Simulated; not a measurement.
BAs (zinc blende, space group No. 216) is relaxed with PBE in a plane-wave PAW code. What lattice parameters of the conventional cell result?

a = 4.809 Å.

Is it a metal or does it have a gap at this level?

A gap of 1.20 eV, indirect.

Measured, for comparison: gap (eV) 1.82 [indirect, absorption edge; room temperature; sources disagree; as given in Joon Sang Kang, Man Li, Huan Wu et al., Applied Physics Letters (2019), arXiv:1911.11281] against 1.20 (no spin–orbit coupling); a (Å) 4.777 [room temperature; as given in M J Lucero, T M Henderson, G E Scuseria, Journal of Physics Condensed Matter (2012), arXiv:1111.4515] against 4.809. The calculation is for a static lattice.

Space group F-43m (zinc blende). Symmetry was held in the PBE relaxation. Spin–orbit coupling is left out wherever it is not named.

Potentials: the later of the program's two PAW sets.
